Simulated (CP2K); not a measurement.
# PBE/TZV2P-MOLOPT-PBE-GTH (core potential) run of SF2 (SMILES FSF)

Aim: the vertical ionisation energy of SF2 at PBE/TZV2P-MOLOPT-PBE-GTH (core potential), from 2 runs. 

The calculation is run with CP2K 2026.2.

2 further runs of the same task are left out: 2 set aside as unsound or not needed.

**Measured values to compare with.**

From NIST CCCBDB, for the gas: dipole moment 1.05 D.

How close the calculation comes is told below.

### 1 Starting point

SF2: 3 atoms, total charge 0, spin state singlet. As SMILES, `FSF`. Geometry: relaxed at PBE0-D4/def2-TZVP.

Bond lengths: F1–S2 1.590 Å, S2–F3 1.590 Å. Angles: F1–S2–F3 98.6°.

### 2 The energy at PBE/TZV2P-MOLOPT-PBE-GTH (core potential)

Input file qs.inp:

```
&GLOBAL
   PROJECT_NAME qs
   RUN_TYPE ENERGY
   PRINT_LEVEL MEDIUM
&END GLOBAL

&FORCE_EVAL
   METHOD QS
   &DFT
      BASIS_SET_FILE_NAME BASIS_MOLOPT_UZH
      POTENTIAL_FILE_NAME POTENTIAL_UZH
      &QS
         METHOD GPW
         EPS_DEFAULT 1.0E-10
      &END QS
      &MGRID
         CUTOFF 400
         REL_CUTOFF 50
         NGRIDS 4
      &END MGRID
      &POISSON
         PERIODIC NONE
         POISSON_SOLVER MULTIPOLE
      &END POISSON
      &SCF
         SCF_GUESS ATOMIC
         EPS_SCF 1.0E-06
         MAX_SCF 30
         &OT
            MINIMIZER DIIS
            PRECONDITIONER FULL_ALL
         &END OT
         &OUTER_SCF
            EPS_SCF 1.0E-06
            MAX_SCF 8
         &END OUTER_SCF
      &END SCF
      &XC
         &XC_FUNCTIONAL PBE
         &END XC_FUNCTIONAL
      &END XC
      &PRINT
         &MOMENTS
            PERIODIC F
            REFERENCE COM
            MAX_MOMENT 1
         &END MOMENTS
         &MO_CUBES
            NLUMO 3
            NHOMO -1
            WRITE_CUBE F
         &END MO_CUBES
         &HIRSHFELD OFF
         &END HIRSHFELD
      &END PRINT
   &END DFT
   &SUBSYS
      &CELL
         ABC 8 9.4 7.7
         PERIODIC NONE
      &END CELL
      &COORD
         UNIT bohr
         F      0.8317441     2.1097847     0.6905059
         S     -1.1375962     0.2391070    -0.5957362
         F      0.3058333    -2.3488729    -0.0947698
      &END COORD
      &TOPOLOGY
         &CENTER_COORDINATES
         &END CENTER_COORDINATES
      &END TOPOLOGY
      &KIND F
         BASIS_SET TZV2P-MOLOPT-PBE-GTH-q7
         POTENTIAL GTH-PBE-q7
      &END KIND
      &KIND S
         BASIS_SET TZV2P-MOLOPT-PBE-GTH-q6
         POTENTIAL GTH-PBE-q6
      &END KIND
   &END SUBSYS
&END FORCE_EVAL
```

Command:

```bash
OMP_NUM_THREADS=1 cp2k.psmp qs.inp > qs.out
```

Output:

```text
CP2K| version string:                                       CP2K version 2026.2
[...]
 GLOBAL| Method name                                                        CP2K
[...]
 GLOBAL| Run type                                                         ENERGY
[...]
 DFT| Spin restricted Kohn-Sham (RKS) calculation                            RKS
 DFT| Multiplicity                                                             1
[...]
 DFT| Charge                                                                   0
[...]
 FUNCTIONAL| PBE:
 QS| Method:                                                                 GPW
[...]
 QS| Density cutoff [a.u.]:                                                200.0
[...]
 QS| Relative density cutoff [a.u.]:                                        25.0
[...]
                             - Atoms:                                          3
[...]
                             - Spherical basis functions:                     87
[...]
 Number of electrons:                                                         20
[...]
     1 OT DIIS     0.15E+00    0.6     0.22188802       -56.8646012751 -5.69E+01
[...]
     4 OT DIIS     0.15E+00    0.7     0.00000092       -58.6480220990 -1.38E-09
  *** SCF run converged in     4 steps ***
[...]
  Overlap energy of the core charge distribution:               0.00000000530308
  Self energy of the core charge distribution:               -152.87949358480742
  Core Hamiltonian energy:                                     41.62114679543703
  Hartree energy:                                              64.15526405094539
  Exchange-correlation energy:                                -11.54493936589699
  Total energy:                                               -58.64802209901893
[...]
                     Mulliken Population Analysis
 #  Atom  Element  Kind  Atomic population                           Net charge
       1     F        1          7.195663                             -0.195663
       2     S        2          5.608071                              0.391929
       3     F        1          7.196266                             -0.196266
 # Total charge                             20.000000                 -0.000000
[...]
  Dipole moment [Debye]
    X= -0.7823179E+00 Y=  0.1705798E+00 Z= -0.4066411E+00  Total=      0.8980400
[...]
 WARNING : did not converge in ot_eigensolver
 number of iterations          299  exceeded maximum
 current gradient / target gradient   1.0962490426794658E-004  /    1.0000000000000001E-005
[...]
 HOMO - LUMO gap [eV] :    2.884317
 ENERGY| Total FORCE_EVAL ( QS ) energy [hartree]            -58.648022099018931
[...]
```

It took 25 s on 1 thread of Arm Neoverse V1, shared host; peak memory 0.53 GiB.

### 3 The doublet cation

Input file mol.inp:

```
&GLOBAL
    PROJECT mol
    RUN_TYPE ENERGY
    PRINT_LEVEL MEDIUM
&END

&FORCE_EVAL
    METHOD QS
    &DFT
        BASIS_SET_FILE_NAME BASIS_MOLOPT_UZH
        POTENTIAL_FILE_NAME POTENTIAL_UZH
        CHARGE 1
        MULTIPLICITY 2
        LSD T
        &QS
            METHOD GPW
            EPS_DEFAULT 1.0E-10
        &END
        &MGRID
            CUTOFF 400
            REL_CUTOFF 50
            NGRIDS 4
        &END
        &POISSON
            PERIODIC NONE
            POISSON_SOLVER MULTIPOLE
        &END
        &SCF
            SCF_GUESS ATOMIC
            EPS_SCF 1.0E-06
            MAX_SCF 50
            &OT
                MINIMIZER DIIS
                PRECONDITIONER FULL_ALL
            &END
            &OUTER_SCF
                EPS_SCF 1.0E-06
                MAX_SCF 8
            &END
        &END
        &XC
            &XC_FUNCTIONAL PBE
            &END
        &END
        &PRINT
            &MOMENTS
                PERIODIC F
                REFERENCE COM
                MAX_MOMENT 1
            &END
            &MO_CUBES
                NLUMO 1
                NHOMO -1
                WRITE_CUBE F
            &END
            &HIRSHFELD OFF
            &END
        &END
    &END
    &SUBSYS
        &CELL
            ABC 8 9.4 7.7
            PERIODIC NONE
        &END
        &COORD
            F      0.440140     1.116450     0.365400
            S     -0.601990     0.126530    -0.315250
            F      0.161840    -1.242970    -0.050150
        &END
        &TOPOLOGY
            &CENTER_COORDINATES
            &END
        &END
        &KIND F
            BASIS_SET TZV2P-MOLOPT-PBE-GTH-q7
            POTENTIAL GTH-PBE-q7
        &END
        &KIND S
            BASIS_SET TZV2P-MOLOPT-PBE-GTH-q6
            POTENTIAL GTH-PBE-q6
        &END
    &END
&END
```

Command:

```bash
OMP_NUM_THREADS=1 cp2k.psmp mol.inp > mol.out
```

Output:

```text
CP2K| version string:                                       CP2K version 2026.2
[...]
 GLOBAL| Method name                                                        CP2K
[...]
 GLOBAL| Run type                                                         ENERGY
[...]
 DFT| Spin unrestricted (spin-polarized) Kohn-Sham calculation               UKS
 DFT| Multiplicity                                                             2
[...]
 DFT| Charge                                                                   1
[...]
 FUNCTIONAL| PBE:
 QS| Method:                                                                 GPW
[...]
 QS| Density cutoff [a.u.]:                                                200.0
[...]
 QS| Relative density cutoff [a.u.]:                                        25.0
[...]
                             - Atoms:                                          3
[...]
                             - Spherical basis functions:                     87
[...]
 Number of electrons:                                                         10
[...]
     1 OT DIIS     0.15E+00    1.1     0.12664548       -56.2758746037 -5.63E+01
[...]
    43 OT DIIS     0.15E+00    1.2     0.00000080       -58.2876324168 -5.17E-10
  *** SCF run converged in    43 steps ***
[...]
  Overlap energy of the core charge distribution:               0.00000000530308
  Self energy of the core charge distribution:               -152.87949358480742
  Core Hamiltonian energy:                                     40.96056796355026
  Hartree energy:                                              64.79336784268956
  Exchange-correlation energy:                                -11.16207464351539
  Total energy:                                               -58.28763241677993
[...]
                     Mulliken Population Analysis
 #  Atom  Element  Kind  Atomic population (alpha,beta) Net charge  Spin moment
       1     F        1         3.576859     3.470681    -0.047540     0.106178
       2     S        2         2.846289     2.058811     1.094899     0.787478
       3     F        1         3.576852     3.470507    -0.047359     0.106345
 # Total charge and spin       10.000000     9.000000     1.000000     1.000000
[...]
  Dipole moment [Debye]
    X= -0.2035005E+01 Y=  0.4346191E+00 Z= -0.1065343E+01  Total=      2.3377542
[...]
 HOMO - LUMO gap [eV] :    4.956457
 ENERGY| Total FORCE_EVAL ( QS ) energy [hartree]            -58.287632416779928
[...]
```

It took 57 s on 1 thread of Arm Neoverse V1, shared host; peak memory 0.66 GiB.

### 4 Summary of results

At PBE/TZV2P-MOLOPT-PBE-GTH (core potential):

| quantity | value |
| --- | --- |
| singlet SF2: total energy | -58.64802 Eh |
| singlet SF2: dipole moment | 0.90 D |
| singlet SF2: HOMO energy | -5.66 eV |
| singlet SF2: LUMO energy | -2.77 eV |
| singlet SF2: HOMO–LUMO gap | 2.88 eV |
| doublet cation: total energy | -58.28763 Eh |
| doublet cation: HOMO energy (highest over α and β) | -15.59 eV |
| doublet cation: LUMO energy (lowest over α and β) | -13.90 eV |
| doublet cation: ⟨S²⟩ | 0.754 |
| vertical ionisation energy (to the doublet cation) | 9.807 eV |

What this shows: The vertical ionisation energy comes to 9.81 eV (226 kcal/mol). −ε(HOMO) before ionisation, 5.66 eV, is 4.15 eV below this ionisation energy. At PBE/TZV2P-MOLOPT-PBE-GTH: The measured dipole moment is 1.05 D (NIST CCCBDB); the computed value is 0.15 D (14 %) too low.
